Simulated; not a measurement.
# CH6Si (singlet): B3LYP, r2SCANh, wB97X-V over a scan of the distance C1–H5 along a hydrogen transfer, cc-pVDZ, part 2 of 3

Gaussian basis; cc-pVDZ, all electrons in the functionals.

**14. r2SCANh, 1.281 Å**

in.yaml reads:

```yaml
crystal:
  periodic: [false, false, false]
  atoms:
    - {symbol: C, position_ang: [-2.119059, 0.038195, -0.000001]}
    - {symbol: H, position_ang: [-2.482264, 1.065495, -0.000001]}
    - {symbol: H, position_ang: [-2.482265, -0.475456, 0.889668]}
    - {symbol: H, position_ang: [-2.482264, -0.475456, -0.889669]}
    - {symbol: H, position_ang: [-0.838059, 0.038195, 0.000000]}
    - {symbol: Si, position_ang: [1.081941, 0.038195, 0.000000]}
    - {symbol: H, position_ang: [1.694121, -0.836090, 1.090013]}
    - {symbol: H, position_ang: [1.694122, -0.836089, -1.090012]}
basis:
  gaussian: {orbitals: cc-pVDZ}
magnetization: {spin_polarized: true, initial_magnetization: 0}
hamiltonian: {xc: {name: r2SCANh}}
```

On the command line:

```
> dft run in.yaml --threads 1 --pin off --events-out ev --progress --plain --max-ram 2393MiB
```

Output, shortened:

```text
Functional definition: r2SCANh
  name "r2SCANh"
  cite "Bursch, Neugebauer, Ehlert & Grimme, J. Chem. Phys. 156, 134105 (2022) doi:10.1063/5.0086040"
  cite "Furness, Kaplan, Ning, Perdew & Sun, J. Phys. Chem. Lett. 11, 8208 (2020) doi:10.1021/acs.jpclett.0c02405"
  cite "Furness, Kaplan, Ning, Perdew & Sun, J. Phys. Chem. Lett. 11, 9248 (2020) doi:10.1021/acs.jpclett.0c03077"
  parent r2scan
[...]
574 factors; integrals over basis functions are off by at most 1.3e-3 eV
[...]
mean field -9007.82439121 eV, -331.0314406543 hartree, gradient 6.0e-6 eV, S^2 0.076929; 3 other end points of the search recorded, 0 dependent functions left out
reference -9007.82440127 eV, -331.0314410241 hartree; 13, 13 occupied and 49, 49 virtual orbitals, 574 factors
Total energy: -9007.82440127 eV, -331.0314410241 hartree
```

Wall time 13 s (1 thread of Arm Neoverse V2, shared host).

From the report: ⟨S²⟩ of the determinant 0.077 (pure singlet: 0.00).

From 1.090 Å: +31.1 kJ/mol.

**15. r2SCANh, 1.377 Å**

in.yaml reads:

```yaml
crystal:
  periodic: [false, false, false]
  atoms:
    - {symbol: C, position_ang: [-2.121156, 0.038195, -0.000001]}
    - {symbol: H, position_ang: [-2.484361, 1.065495, -0.000001]}
    - {symbol: H, position_ang: [-2.484362, -0.475456, 0.889668]}
    - {symbol: H, position_ang: [-2.484361, -0.475456, -0.889669]}
    - {symbol: H, position_ang: [-0.744156, 0.038195, 0.000000]}
    - {symbol: Si, position_ang: [1.079844, 0.038195, 0.000000]}
    - {symbol: H, position_ang: [1.692024, -0.836090, 1.090013]}
    - {symbol: H, position_ang: [1.692025, -0.836089, -1.090012]}
basis:
  gaussian: {orbitals: cc-pVDZ}
magnetization: {spin_polarized: true, initial_magnetization: 0}
hamiltonian: {xc: {name: r2SCANh}}
```

Same command.

Output, shortened:

```text
Functional definition: r2SCANh
  name "r2SCANh"
  cite "Bursch, Neugebauer, Ehlert & Grimme, J. Chem. Phys. 156, 134105 (2022) doi:10.1063/5.0086040"
  cite "Furness, Kaplan, Ning, Perdew & Sun, J. Phys. Chem. Lett. 11, 8208 (2020) doi:10.1021/acs.jpclett.0c02405"
  cite "Furness, Kaplan, Ning, Perdew & Sun, J. Phys. Chem. Lett. 11, 9248 (2020) doi:10.1021/acs.jpclett.0c03077"
  parent r2scan
[...]
577 factors; integrals over basis functions are off by at most 1.3e-3 eV
[...]
mean field -9007.52087891 eV, -331.0202867831 hartree, gradient 5.8e-6 eV, S^2 0.168277; 3 other end points of the search recorded, 0 dependent functions left out
reference -9007.52088898 eV, -331.0202871530 hartree; 13, 13 occupied and 49, 49 virtual orbitals, 577 factors
Total energy: -9007.52088898 eV, -331.0202871530 hartree
```

Run time: 10 s. Hardware: 1 thread of Arm Neoverse V2, shared host.

From the report: ⟨S²⟩ of the determinant 0.168 (pure singlet: 0.00).

From 1.090 Å: +60.4 kJ/mol.

**16. r2SCANh, 1.473 Å**

in.yaml reads:

```yaml
crystal:
  periodic: [false, false, false]
  atoms:
    - {symbol: C, position_ang: [-2.123253, 0.038195, -0.000001]}
    - {symbol: H, position_ang: [-2.486458, 1.065495, -0.000001]}
    - {symbol: H, position_ang: [-2.486459, -0.475456, 0.889668]}
    - {symbol: H, position_ang: [-2.486458, -0.475456, -0.889669]}
    - {symbol: H, position_ang: [-0.650253, 0.038195, 0.000000]}
    - {symbol: Si, position_ang: [1.077747, 0.038195, 0.000000]}
    - {symbol: H, position_ang: [1.689927, -0.836090, 1.090013]}
    - {symbol: H, position_ang: [1.689928, -0.836089, -1.090012]}
basis:
  gaussian: {orbitals: cc-pVDZ}
magnetization: {spin_polarized: true, initial_magnetization: 0}
hamiltonian: {xc: {name: r2SCANh}}
```

The command is unchanged.

Output, shortened:

```text
Functional definition: r2SCANh
  name "r2SCANh"
  cite "Bursch, Neugebauer, Ehlert & Grimme, J. Chem. Phys. 156, 134105 (2022) doi:10.1063/5.0086040"
  cite "Furness, Kaplan, Ning, Perdew & Sun, J. Phys. Chem. Lett. 11, 8208 (2020) doi:10.1021/acs.jpclett.0c02405"
  cite "Furness, Kaplan, Ning, Perdew & Sun, J. Phys. Chem. Lett. 11, 9248 (2020) doi:10.1021/acs.jpclett.0c03077"
  parent r2scan
[...]
577 factors; integrals over basis functions are off by at most 1.2e-3 eV
[...]
mean field -9007.22578850 eV, -331.0094424105 hartree, gradient 1.9e-5 eV, S^2 0.344728; 3 other end points of the search recorded, 0 dependent functions left out
reference -9007.22579858 eV, -331.0094427808 hartree; 13, 13 occupied and 49, 49 virtual orbitals, 577 factors
Total energy: -9007.22579858 eV, -331.0094427808 hartree
```

Run time: 9.5 s. Hardware: 1 thread of Arm Neoverse V2, shared host.

From the report: ⟨S²⟩ of the determinant 0.345 (pure singlet: 0.00).

From 1.090 Å: +88.8 kJ/mol.

**17. r2SCANh, 1.569 Å**

in.yaml reads:

```yaml
crystal:
  periodic: [false, false, false]
  atoms:
    - {symbol: C, position_ang: [-2.125350, 0.038195, -0.000001]}
    - {symbol: H, position_ang: [-2.488555, 1.065495, -0.000001]}
    - {symbol: H, position_ang: [-2.488556, -0.475456, 0.889668]}
    - {symbol: H, position_ang: [-2.488555, -0.475456, -0.889669]}
    - {symbol: H, position_ang: [-0.556350, 0.038195, 0.000000]}
    - {symbol: Si, position_ang: [1.075650, 0.038195, 0.000000]}
    - {symbol: H, position_ang: [1.687830, -0.836090, 1.090013]}
    - {symbol: H, position_ang: [1.687831, -0.836089, -1.090012]}
basis:
  gaussian: {orbitals: cc-pVDZ}
magnetization: {spin_polarized: true, initial_magnetization: 0}
hamiltonian: {xc: {name: r2SCANh}}
```

The command is unchanged.

Output, shortened:

```text
Functional definition: r2SCANh
  name "r2SCANh"
  cite "Bursch, Neugebauer, Ehlert & Grimme, J. Chem. Phys. 156, 134105 (2022) doi:10.1063/5.0086040"
  cite "Furness, Kaplan, Ning, Perdew & Sun, J. Phys. Chem. Lett. 11, 8208 (2020) doi:10.1021/acs.jpclett.0c02405"
  cite "Furness, Kaplan, Ning, Perdew & Sun, J. Phys. Chem. Lett. 11, 9248 (2020) doi:10.1021/acs.jpclett.0c03077"
  parent r2scan
[...]
575 factors; integrals over basis functions are off by at most 1.3e-3 eV
[...]
mean field -9006.98694040 eV, -331.0006649046 hartree, gradient 6.4e-5 eV, S^2 0.546159; 4 other end points of the search recorded, 0 dependent functions left out
reference -9006.98695049 eV, -331.0006652756 hartree; 13, 13 occupied and 49, 49 virtual orbitals, 575 factors
Total energy: -9006.98695049 eV, -331.0006652756 hartree
```

Run time: 11 s. Hardware: 1 thread of Arm Neoverse V2, shared host.

From the report: ⟨S²⟩ of the determinant 0.546 (pure singlet: 0.00). The determinant is far from a pure spin state, so its energy mixes those of several spin states (harmless only where they are near-degenerate, as at dissociation).

From 1.090 Å: +111.9 kJ/mol.

**18. r2SCANh, 1.665 Å**

in.yaml reads:

```yaml
crystal:
  periodic: [false, false, false]
  atoms:
    - {symbol: C, position_ang: [-2.127446, 0.038195, -0.000001]}
    - {symbol: H, position_ang: [-2.490652, 1.065495, -0.000001]}
    - {symbol: H, position_ang: [-2.490652, -0.475456, 0.889668]}
    - {symbol: H, position_ang: [-2.490652, -0.475456, -0.889669]}
    - {symbol: H, position_ang: [-0.462446, 0.038195, 0.000000]}
    - {symbol: Si, position_ang: [1.073554, 0.038195, 0.000000]}
    - {symbol: H, position_ang: [1.685734, -0.836090, 1.090013]}
    - {symbol: H, position_ang: [1.685734, -0.836089, -1.090012]}
basis:
  gaussian: {orbitals: cc-pVDZ}
magnetization: {spin_polarized: true, initial_magnetization: 0}
hamiltonian: {xc: {name: r2SCANh}}
```

The command is unchanged.

Output, shortened:

```text
Functional definition: r2SCANh
  name "r2SCANh"
  cite "Bursch, Neugebauer, Ehlert & Grimme, J. Chem. Phys. 156, 134105 (2022) doi:10.1063/5.0086040"
  cite "Furness, Kaplan, Ning, Perdew & Sun, J. Phys. Chem. Lett. 11, 8208 (2020) doi:10.1021/acs.jpclett.0c02405"
  cite "Furness, Kaplan, Ning, Perdew & Sun, J. Phys. Chem. Lett. 11, 9248 (2020) doi:10.1021/acs.jpclett.0c03077"
  parent r2scan
[...]
577 factors; integrals over basis functions are off by at most 1.2e-3 eV
[...]
mean field -9006.80011940 eV, -330.9937993594 hartree, gradient 4.6e-5 eV, S^2 0.707821; 3 other end points of the search recorded, 0 dependent functions left out
reference -9006.80012952 eV, -330.9937997315 hartree; 13, 13 occupied and 49, 49 virtual orbitals, 577 factors
Total energy: -9006.80012952 eV, -330.9937997315 hartree
```

It took 12 s on 1 thread of Arm Neoverse V2, shared host.

From the report: ⟨S²⟩ of the determinant 0.708 (pure singlet: 0.00). The determinant is far from a pure spin state, so its energy mixes those of several spin states (harmless only where they are near-degenerate, as at dissociation).

From 1.090 Å: +129.9 kJ/mol.

**19. r2SCANh, 1.761 Å**

in.yaml reads:

```yaml
crystal:
  periodic: [false, false, false]
  atoms:
    - {symbol: C, position_ang: [-2.129543, 0.038195, -0.000001]}
    - {symbol: H, position_ang: [-2.492749, 1.065495, -0.000001]}
    - {symbol: H, position_ang: [-2.492749, -0.475456, 0.889668]}
    - {symbol: H, position_ang: [-2.492749, -0.475456, -0.889669]}
    - {symbol: H, position_ang: [-0.368543, 0.038195, 0.000000]}
    - {symbol: Si, position_ang: [1.071457, 0.038195, 0.000000]}
    - {symbol: H, position_ang: [1.683637, -0.836090, 1.090013]}
    - {symbol: H, position_ang: [1.683637, -0.836089, -1.090012]}
basis:
  gaussian: {orbitals: cc-pVDZ}
magnetization: {spin_polarized: true, initial_magnetization: 0}
hamiltonian: {xc: {name: r2SCANh}}
```

Launched as before.

Output, shortened:

```text
Functional definition: r2SCANh
  name "r2SCANh"
  cite "Bursch, Neugebauer, Ehlert & Grimme, J. Chem. Phys. 156, 134105 (2022) doi:10.1063/5.0086040"
  cite "Furness, Kaplan, Ning, Perdew & Sun, J. Phys. Chem. Lett. 11, 8208 (2020) doi:10.1021/acs.jpclett.0c02405"
  cite "Furness, Kaplan, Ning, Perdew & Sun, J. Phys. Chem. Lett. 11, 9248 (2020) doi:10.1021/acs.jpclett.0c03077"
  parent r2scan
[...]
574 factors; integrals over basis functions are off by at most 1.3e-3 eV
[...]
mean field -9006.59826613 eV, -330.9863813887 hartree, gradient 1.6e-5 eV, S^2 0.814041; 3 other end points of the search recorded, 0 dependent functions left out
reference -9006.59827628 eV, -330.9863817619 hartree; 13, 13 occupied and 49, 49 virtual orbitals, 574 factors
Total energy: -9006.59827628 eV, -330.9863817619 hartree
```

Wall time 11 s (1 thread of Arm Neoverse V2, shared host).

From the report: ⟨S²⟩ of the determinant 0.814 (pure singlet: 0.00). The determinant is far from a pure spin state, so its energy mixes those of several spin states (harmless only where they are near-degenerate, as at dissociation).

From 1.090 Å: +149.4 kJ/mol.

**20. wB97X-V, 1.013 Å**

in.yaml reads:

```yaml
crystal:
  periodic: [false, false, false]
  atoms:
    - {symbol: C, position_ang: [-2.113205, 0.038195, -0.000001]}
    - {symbol: H, position_ang: [-2.476410, 1.065495, -0.000001]}
    - {symbol: H, position_ang: [-2.476411, -0.475456, 0.889668]}
    - {symbol: H, position_ang: [-2.476410, -0.475456, -0.889669]}
    - {symbol: H, position_ang: [-1.100205, 0.038195, 0.000000]}
    - {symbol: Si, position_ang: [1.087795, 0.038195, 0.000000]}
    - {symbol: H, position_ang: [1.699975, -0.836090, 1.090013]}
    - {symbol: H, position_ang: [1.699976, -0.836089, -1.090012]}
basis:
  gaussian: {orbitals: cc-pVDZ}
magnetization: {spin_polarized: true, initial_magnetization: 0}
hamiltonian: {xc: {name: wB97X-V}}
```

Same command.

Output, shortened:

```text
Functional definition: wB97X-V
  name "wB97X-V"
  cite "Mardirossian & Head-Gordon, Phys. Chem. Chem. Phys. 16, 9904 (2014) doi:10.1039/C3CP54374A"
  cite "Becke, J. Chem. Phys. 107, 8554 (1997) doi:10.1063/1.475007"
  cite "Vydrov & Van Voorhis, J. Chem. Phys. 133, 244103 (2010) doi:10.1063/1.3521275"
[...]
      + integral(e_c_pw_opposite_spin*poly(b97_u_opposite, cos0, cos1)) + vv10(b, c)
572 factors; integrals over basis functions are off by at most 1.2e-3 eV
222 factors; integrals over basis functions are off by at most 1.0e-5 eV
[...]
mean field -9008.04400012 eV, -331.0395111330 hartree, gradient 1.6e-5 eV, S^2 0.000000; 1 other end points of the search recorded, 0 dependent functions left out
reference -9008.04399848 eV, -331.0395110725 hartree; 13, 13 occupied and 49, 49 virtual orbitals, 572 factors
Total energy: -9008.04399848 eV, -331.0395110725 hartree
```

Wall time 13 s (1 thread of Arm Neoverse V2, shared host).

From the report: ⟨S²⟩ of the determinant 0.000 (pure singlet: 0.00).

**21. wB97X-V, 1.090 Å**

in.yaml reads:

```yaml
crystal:
  periodic: [false, false, false]
  atoms:
    - {symbol: C, position_ang: [-2.114878, 0.038195, -0.000001]}
    - {symbol: H, position_ang: [-2.478084, 1.065495, -0.000001]}
    - {symbol: H, position_ang: [-2.478084, -0.475456, 0.889668]}
    - {symbol: H, position_ang: [-2.478084, -0.475456, -0.889669]}
    - {symbol: H, position_ang: [-1.025261, 0.038195, 0.000000]}
    - {symbol: Si, position_ang: [1.086122, 0.038195, 0.000000]}
    - {symbol: H, position_ang: [1.698302, -0.836090, 1.090013]}
    - {symbol: H, position_ang: [1.698302, -0.836089, -1.090012]}
basis:
  gaussian: {orbitals: cc-pVDZ}
magnetization: {spin_polarized: true, initial_magnetization: 0}
hamiltonian: {xc: {name: wB97X-V}}
```

Same command.

Output, shortened:

```text
Functional definition: wB97X-V
  name "wB97X-V"
  cite "Mardirossian & Head-Gordon, Phys. Chem. Chem. Phys. 16, 9904 (2014) doi:10.1039/C3CP54374A"
  cite "Becke, J. Chem. Phys. 107, 8554 (1997) doi:10.1063/1.475007"
  cite "Vydrov & Van Voorhis, J. Chem. Phys. 133, 244103 (2010) doi:10.1063/1.3521275"
[...]
      + integral(e_c_pw_opposite_spin*poly(b97_u_opposite, cos0, cos1)) + vv10(b, c)
572 factors; integrals over basis functions are off by at most 1.4e-3 eV
222 factors; integrals over basis functions are off by at most 9.5e-6 eV
[...]
mean field -9008.17784995 eV, -331.0444300234 hartree, gradient 1.7e-5 eV, S^2 0.000000; 1 other end points of the search recorded, 0 dependent functions left out
reference -9008.17784830 eV, -331.0444299629 hartree; 13, 13 occupied and 49, 49 virtual orbitals, 572 factors
Total energy: -9008.17784830 eV, -331.0444299629 hartree
```

Run time: 13 s. Hardware: 1 thread of Arm Neoverse V2, shared host.

From the report: ⟨S²⟩ of the determinant 0.000 (pure singlet: 0.00).

**22. wB97X-V, 1.186 Å**

in.yaml reads:

```yaml
crystal:
  periodic: [false, false, false]
  atoms:
    - {symbol: C, position_ang: [-2.116983, 0.038195, -0.000001]}
    - {symbol: H, position_ang: [-2.480189, 1.065495, -0.000001]}
    - {symbol: H, position_ang: [-2.480189, -0.475456, 0.889668]}
    - {symbol: H, position_ang: [-2.480189, -0.475456, -0.889669]}
    - {symbol: H, position_ang: [-0.930983, 0.038195, 0.000000]}
    - {symbol: Si, position_ang: [1.084017, 0.038195, 0.000000]}
    - {symbol: H, position_ang: [1.696197, -0.836090, 1.090013]}
    - {symbol: H, position_ang: [1.696197, -0.836089, -1.090012]}
basis:
  gaussian: {orbitals: cc-pVDZ}
magnetization: {spin_polarized: true, initial_magnetization: 0}
hamiltonian: {xc: {name: wB97X-V}}
```

The command is unchanged.

Output, shortened:

```text
Functional definition: wB97X-V
  name "wB97X-V"
  cite "Mardirossian & Head-Gordon, Phys. Chem. Chem. Phys. 16, 9904 (2014) doi:10.1039/C3CP54374A"
  cite "Becke, J. Chem. Phys. 107, 8554 (1997) doi:10.1063/1.475007"
  cite "Vydrov & Van Voorhis, J. Chem. Phys. 133, 244103 (2010) doi:10.1063/1.3521275"
[...]
      + integral(e_c_pw_opposite_spin*poly(b97_u_opposite, cos0, cos1)) + vv10(b, c)
573 factors; integrals over basis functions are off by at most 1.1e-3 eV
222 factors; integrals over basis functions are off by at most 9.2e-6 eV
[...]
mean field -9008.05956963 eV, -331.0400833019 hartree, gradient 1.6e-5 eV, S^2 0.000000; 1 other end points of the search recorded, 0 dependent functions left out
reference -9008.05956799 eV, -331.0400832415 hartree; 13, 13 occupied and 49, 49 virtual orbitals, 573 factors
Total energy: -9008.05956799 eV, -331.0400832415 hartree
```

Wall time 12 s (1 thread of Arm Neoverse V2, shared host).

From the report: ⟨S²⟩ of the determinant 0.000 (pure singlet: 0.00).

From 1.090 Å: +11.4 kJ/mol.

**23. wB97X-V, 1.281 Å**

in.yaml reads:

```yaml
crystal:
  periodic: [false, false, false]
  atoms:
    - {symbol: C, position_ang: [-2.119059, 0.038195, -0.000001]}
    - {symbol: H, position_ang: [-2.482264, 1.065495, -0.000001]}
    - {symbol: H, position_ang: [-2.482265, -0.475456, 0.889668]}
    - {symbol: H, position_ang: [-2.482264, -0.475456, -0.889669]}
    - {symbol: H, position_ang: [-0.838059, 0.038195, 0.000000]}
    - {symbol: Si, position_ang: [1.081941, 0.038195, 0.000000]}
    - {symbol: H, position_ang: [1.694121, -0.836090, 1.090013]}
    - {symbol: H, position_ang: [1.694122, -0.836089, -1.090012]}
basis:
  gaussian: {orbitals: cc-pVDZ}
magnetization: {spin_polarized: true, initial_magnetization: 0}
hamiltonian: {xc: {name: wB97X-V}}
```

Same command.

Output, shortened:

```text
Functional definition: wB97X-V
  name "wB97X-V"
  cite "Mardirossian & Head-Gordon, Phys. Chem. Chem. Phys. 16, 9904 (2014) doi:10.1039/C3CP54374A"
  cite "Becke, J. Chem. Phys. 107, 8554 (1997) doi:10.1063/1.475007"
  cite "Vydrov & Van Voorhis, J. Chem. Phys. 133, 244103 (2010) doi:10.1063/1.3521275"
[...]
      + integral(e_c_pw_opposite_spin*poly(b97_u_opposite, cos0, cos1)) + vv10(b, c)
574 factors; integrals over basis functions are off by at most 1.3e-3 eV
222 factors; integrals over basis functions are off by at most 9.0e-6 eV
[...]
mean field -9007.76652206 eV, -331.0293140024 hartree, gradient 1.6e-5 eV, S^2 0.000000; 1 other end points of the search recorded, 0 dependent functions left out
reference -9007.76652042 eV, -331.0293139421 hartree; 13, 13 occupied and 49, 49 virtual orbitals, 574 factors
Total energy: -9007.76652042 eV, -331.0293139421 hartree
```

Run time: 14 s. Hardware: 1 thread of Arm Neoverse V2, shared host.

From the report: ⟨S²⟩ of the determinant 0.000 (pure singlet: 0.00).

From 1.090 Å: +39.7 kJ/mol.

**24. wB97X-V, 1.377 Å**

in.yaml reads:

```yaml
crystal:
  periodic: [false, false, false]
  atoms:
    - {symbol: C, position_ang: [-2.121156, 0.038195, -0.000001]}
    - {symbol: H, position_ang: [-2.484361, 1.065495, -0.000001]}
    - {symbol: H, position_ang: [-2.484362, -0.475456, 0.889668]}
    - {symbol: H, position_ang: [-2.484361, -0.475456, -0.889669]}
    - {symbol: H, position_ang: [-0.744156, 0.038195, 0.000000]}
    - {symbol: Si, position_ang: [1.079844, 0.038195, 0.000000]}
    - {symbol: H, position_ang: [1.692024, -0.836090, 1.090013]}
    - {symbol: H, position_ang: [1.692025, -0.836089, -1.090012]}
basis:
  gaussian: {orbitals: cc-pVDZ}
magnetization: {spin_polarized: true, initial_magnetization: 0}
hamiltonian: {xc: {name: wB97X-V}}
```

Same command.

Output, shortened:

```text
Functional definition: wB97X-V
  name "wB97X-V"
  cite "Mardirossian & Head-Gordon, Phys. Chem. Chem. Phys. 16, 9904 (2014) doi:10.1039/C3CP54374A"
  cite "Becke, J. Chem. Phys. 107, 8554 (1997) doi:10.1063/1.475007"
  cite "Vydrov & Van Voorhis, J. Chem. Phys. 133, 244103 (2010) doi:10.1063/1.3521275"
[...]
      + integral(e_c_pw_opposite_spin*poly(b97_u_opposite, cos0, cos1)) + vv10(b, c)
577 factors; integrals over basis functions are off by at most 1.3e-3 eV
222 factors; integrals over basis functions are off by at most 8.9e-6 eV
[...]
mean field -9007.38547615 eV, -331.0153108233 hartree, gradient 4.2e-6 eV, S^2 0.000000; 1 other end points of the search recorded, 0 dependent functions left out
reference -9007.38547451 eV, -331.0153107631 hartree; 13, 13 occupied and 49, 49 virtual orbitals, 577 factors
Total energy: -9007.38547451 eV, -331.0153107631 hartree
```

Wall time 16 s (1 thread of Arm Neoverse V2, shared host).

From the report: ⟨S²⟩ of the determinant 0.000 (pure singlet: 0.00).

From 1.090 Å: +76.5 kJ/mol.

**25. wB97X-V, 1.473 Å**

in.yaml reads:

```yaml
crystal:
  periodic: [false, false, false]
  atoms:
    - {symbol: C, position_ang: [-2.123253, 0.038195, -0.000001]}
    - {symbol: H, position_ang: [-2.486458, 1.065495, -0.000001]}
    - {symbol: H, position_ang: [-2.486459, -0.475456, 0.889668]}
    - {symbol: H, position_ang: [-2.486458, -0.475456, -0.889669]}
    - {symbol: H, position_ang: [-0.650253, 0.038195, 0.000000]}
    - {symbol: Si, position_ang: [1.077747, 0.038195, 0.000000]}
    - {symbol: H, position_ang: [1.689927, -0.836090, 1.090013]}
    - {symbol: H, position_ang: [1.689928, -0.836089, -1.090012]}
basis:
  gaussian: {orbitals: cc-pVDZ}
magnetization: {spin_polarized: true, initial_magnetization: 0}
hamiltonian: {xc: {name: wB97X-V}}
```

Same command.

Output, shortened:

```text
Functional definition: wB97X-V
  name "wB97X-V"
  cite "Mardirossian & Head-Gordon, Phys. Chem. Chem. Phys. 16, 9904 (2014) doi:10.1039/C3CP54374A"
  cite "Becke, J. Chem. Phys. 107, 8554 (1997) doi:10.1063/1.475007"
  cite "Vydrov & Van Voorhis, J. Chem. Phys. 133, 244103 (2010) doi:10.1063/1.3521275"
[...]
      + integral(e_c_pw_opposite_spin*poly(b97_u_opposite, cos0, cos1)) + vv10(b, c)
577 factors; integrals over basis functions are off by at most 1.2e-3 eV
222 factors; integrals over basis functions are off by at most 1.1e-5 eV
[...]
mean field -9006.99283073 eV, -331.0008813702 hartree, gradient 1.8e-5 eV, S^2 0.237757; 3 other end points of the search recorded, 0 dependent functions left out
reference -9006.99282926 eV, -331.0008813164 hartree; 13, 13 occupied and 49, 49 virtual orbitals, 577 factors
Total energy: -9006.99282926 eV, -331.0008813164 hartree
```

It took 20 s on 1 thread of Arm Neoverse V2, shared host.

From the report: ⟨S²⟩ of the determinant 0.238 (pure singlet: 0.00).

From 1.090 Å: +114.3 kJ/mol.

(Continued in part 3 of 3.)
